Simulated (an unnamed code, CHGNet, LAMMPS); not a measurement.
## How well does each level of theory give the lattice constant a of rock-salt BaO?

Reference value: 5.54 Å (measured, 300 K, not corrected to a static lattice; as tabulated in Santana et al. (2016), arXiv:1608.06321).

```
level (code)                                  value (Å)  difference (%)
--------------------------------------------  ---------  --------------
ionic model lewis1985c (shell model, LAMMPS)      5.527           -0.23
CHGNet 0.3.0                                      5.622           +1.48
LDA (unnamed code)                                      5.434           -1.91
PBE (unnamed code)                                      5.574           +0.61
PBE+SOC (unnamed code)                                  5.573           +0.60
PBEsol+SOC (unnamed code)                               5.490           -0.90
PBE-D3(BJ) (unnamed code)                               5.529           -0.20
PBE-D4 (unnamed code)                                   5.534           -0.11
rVV10 (unnamed code)                                    5.574           +0.61
HSE06 (unnamed code)                                    5.532           -0.14
PBE0 (unnamed code)                                     5.531           -0.16
Hartree–Fock (unnamed code)                             5.636           +1.73
```

The reference is not for a static lattice or low temperature, so close values are not ranked against it. Off by more than 1.25 %, or 1.75 % on the side where a correction would as a rule narrow the miss (bounds picked here): LDA (-1.91 %), Hartree–Fock (+1.73 %), CHGNet 0.3.0 (+1.48 %).

The measured value isn't corrected to a static lattice, so vibrations enter the comparison. A static lattice is as a rule a little smaller than the measured one.  Cutoffs and k meshes differ between the levels. The unnamed code's density-functional and Hartree–Fock values are scalar-relativistic unless marked +SOC, with PAW data made under PBE.

Empirical potentials (ionic model lewis1985c) are fitted to chosen data: where that held the value shown, agreement is built in, and what lay outside the fit can be far off. Machine-learned potentials (CHGNet 0.3.0) are trained on DFT data: a solid inside that data is no test of them.

Differences are worked out from the printed values.

The unnamed code is a first-principles code.
